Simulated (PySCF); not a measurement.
**U-wB97X-V/STO-6G run of CClF (SMILES F[C]Cl)**

Aim: the vertical triplet–singlet gap of CClF at U-wB97X-V/STO-6G, from 2 runs. The job is set up through a Python script.

Program for the calculation: PySCF 2.14.0.

18 further runs of the same task are left out: 6 that didn't finish, 12 set aside as unsound or not needed.

## (1) The structure to begin with

CClF has 3 atoms, charge 0, and is taken as a triplet. SMILES: `F[C]Cl`. Geometry: relaxed at GFN2-xTB.

Bond lengths: F1–C2 1.332 Å, C2–Cl3 1.644 Å. Angles: F1–C2–Cl3 123.8°.

## (2) A single-point energy at U-wB97X-V/STO-6G

Input file input.py:

```python
from pyscf import gto, dft

molecule = gto.Mole()
molecule.atom = 'F -0.998630 0.639490 -0.473520; C -0.216580 -0.392190 -0.160770; Cl 1.215200 -0.247300 0.634290'
molecule.charge = 0
molecule.max_memory = 1860
molecule.basis = 'sto-6g'
molecule.spin = 2
molecule.verbose = 3
molecule.build()

myscf = dft.UKS(molecule)
myscf.xc = 'wb97x-v'
myscf.grids.level = 5
myscf.nlcgrids.level = 1
myscf.conv_tol = 1e-10
myscf.kernel()
if not myscf.converged:
    myscf = myscf.newton().run(myscf.mo_coeff, myscf.mo_occ)

e_final = myscf.e_tot
print('Final energy', e_final)
```

Command:

```
$ OMP_NUM_THREADS=1 python input.py
```

Output:

```text
WARN: HOMO -0.0108406551840893 >= LUMO -0.191176785870809

converged SCF energy = -595.710614697275  <S^2> = 2.0021771  2S+1 = 3.001451
Final energy -595.7106146972747
```

Run time: 17 s. Hardware: 1 thread of Arm Neoverse V1, shared host; peak memory 0.2 GiB.

## (3) The singlet

Input file run.py:

```python
from pyscf import gto, dft

system = gto.M(
    atom='''
F       -0.998630       0.639490      -0.473520
C       -0.216580      -0.392190      -0.160770
Cl       1.215200      -0.247300       0.634290
''',
    verbose=4,
    max_memory=1860,
    basis='sto-6g',
    spin=0,
)

myscf = dft.RKS(system)
myscf.xc = 'wb97x-v'
myscf.conv_tol = 1e-10
myscf.grids.level = 5
myscf.nlcgrids.level = 1
myscf.kernel()
if not myscf.converged:
    myscf = myscf.newton().run(myscf.mo_coeff, myscf.mo_occ)

energy = myscf.e_tot
print(f'total energy: {energy:.8f} hartree')
```

Command:

```
$ OMP_NUM_THREADS=1 python run.py
```

Output:

```text
PySCF version 2.14.0

[INPUT] num. atoms = 3
[INPUT] num. electrons = 32
[INPUT] charge = 0
[INPUT] spin (= nelec alpha-beta = 2S) = 0
[INPUT] symmetry False subgroup None
[INPUT] Mole.unit = angstrom
[INPUT] Symbol           X                Y                Z      unit          X                Y                Z       unit  Magmom
[INPUT]  1 F     -0.998630000000   0.639490000000  -0.473520000000 AA   -1.887137199774   1.208460959398  -0.894823114504 Bohr   0.0
[INPUT]  2 C     -0.216580000000  -0.392190000000  -0.160770000000 AA   -0.409276884058  -0.741131688793  -0.303811269046 Bohr   0.0
[INPUT]  3 Cl     1.215200000000  -0.247300000000   0.634290000000 AA    2.296395186571  -0.467329270605   1.198634383550 Bohr   0.0

nuclear repulsion = 85.0755005712929
number of shells = 11
number of NR pGTOs = 114
number of NR cGTOs = 19
basis = sto-6g
ecp = {}

******** <class 'pyscf.dft.rks.RKS'> ********
method = RKS
initial guess = minao
damping factor = 0
level_shift factor = 0
DIIS = <class 'pyscf.scf.diis.CDIIS'>
diis_start_cycle = 1
diis_space = 8
diis_damp = 0
SCF conv_tol = 1e-10
SCF conv_tol_grad = None
SCF max_cycles = 50
direct_scf = True
direct_scf_tol = 1e-13
XC library pyscf.dft.libxc version 7.0.0
    S. Lehtola, C. Steigemann, M. J.T. Oliveira, and M. A.L. Marques.,  SoftwareX 7, 1–5 (2018)
XC functionals = wb97x-v
    N. Mardirossian and M. Head-Gordon.,  Phys. Chem. Chem. Phys. 16, 9904-9924 (2014)
radial grids:
    Treutler-Ahlrichs [JCP 102, 346 (1995); DOI:10.1063/1.469408] (M4) radial grids

becke partition: Becke, JCP 88, 2547 (1988); DOI:10.1063/1.454033
pruning grids: <function nwchem_prune>
grids dens level: 5
symmetrized grids: False
atomic radii adjust function: <function treutler_atomic_radii_adjust>
** Following is NLC and NLC Grids **
NLC functional = wb97x-v
radial grids:
    Treutler-Ahlrichs [JCP 102, 346 (1995); DOI:10.1063/1.469408] (M4) radial grids

becke partition: Becke, JCP 88, 2547 (1988); DOI:10.1063/1.454033
pruning grids: <function nwchem_prune>
grids dens level: 1
symmetrized grids: False
atomic radii adjust function: <function treutler_atomic_radii_adjust>
small_rho_cutoff = 0
Set gradient conv threshold to 1e-05
Initial guess from minao.
tot grids = 129904
tot grids = 16800
init E= -595.830439516705
  HOMO = -0.191176785870813  LUMO = -0.0108406551840914  gap/eV = 4.90720
cycle= 1 E= -595.651851260712  delta_E= 0.179  |g|= 0.452  |ddm|= 2.49
  HOMO = -0.268630778507167  LUMO = 0.0321364344975084  gap/eV = 8.18429
cycle= 2 E= -595.669726036885  delta_E= -0.0179  |g|= 0.47  |ddm|= 1.14
  HOMO = -0.244830855116467  LUMO = 0.0899169130411642  gap/eV = 9.10895
cycle= 3 E= -595.731665978637  delta_E= -0.0619  |g|= 0.0312  |ddm|= 0.511
  HOMO = -0.234637984301005  LUMO = 0.107074304091851  gap/eV = 9.29846
cycle= 4 E= -595.732130433739  delta_E= -0.000464  |g|= 0.00754  |ddm|= 0.0724
  HOMO = -0.235755275399772  LUMO = 0.107206327301402  gap/eV = 9.33246
cycle= 5 E= -595.732161640787  delta_E= -3.12e-05  |g|= 0.00135  |ddm|= 0.0201
  HOMO = -0.235709890797947  LUMO = 0.107084276950375  gap/eV = 9.32790
cycle= 6 E= -595.732164144333  delta_E= -2.5e-06  |g|= 0.000415  |ddm|= 0.00735
  HOMO = -0.235678319268621  LUMO = 0.107125566690127  gap/eV = 9.32817
cycle= 7 E= -595.732164442127  delta_E= -2.98e-07  |g|= 4.37e-05  |ddm|= 0.00348
  HOMO = -0.235671787457248  LUMO = 0.107122502601863  gap/eV = 9.32791
cycle= 8 E= -595.732164444519  delta_E= -2.39e-09  |g|= 3.32e-06  |ddm|= 0.000298
  HOMO = -0.235672154749421  LUMO = 0.107123157634315  gap/eV = 9.32794
cycle= 9 E= -595.732164444528  delta_E= -9.44e-12  |g|= 7.48e-07  |ddm|= 1.03e-05
  HOMO = -0.235672227658324  LUMO = 0.107122968929028  gap/eV = 9.32793
Extra cycle  E= -595.732164444528  delta_E= 6.82e-13  |g|= 4.7e-07  |ddm|= 1.72e-06
converged SCF energy = -595.732164444528
total energy: -595.73216444 hartree
```

Run time: 15 s. Hardware: 1 thread of Arm Neoverse V1, shared host; peak memory 0.19 GiB.

## (4) What came out

Level: U-wB97X-V/STO-6G.

```
                                        quantity          value
                           triplet: total energy  -595.71061 Eh
                          triplet: dipole moment         0.86 D
     triplet: HOMO energy (highest over α and β)       -5.96 eV
      triplet: LUMO energy (lowest over α and β)        2.10 eV
                                   triplet: ⟨S²⟩          2.002
                           singlet: total energy  -595.73216 Eh
                          singlet: dipole moment         1.52 D
                            singlet: HOMO energy       -6.41 eV
                            singlet: LUMO energy        2.91 eV
                          singlet: HOMO–LUMO gap        9.33 eV
vertical energy of the singlet above the triplet      -0.586 eV
```

What this shows: At this shape the singlet lies 0.59 eV (56.6 kJ/mol) below the triplet. In a minimal basis such a difference can be off by several eV, whatever the method.
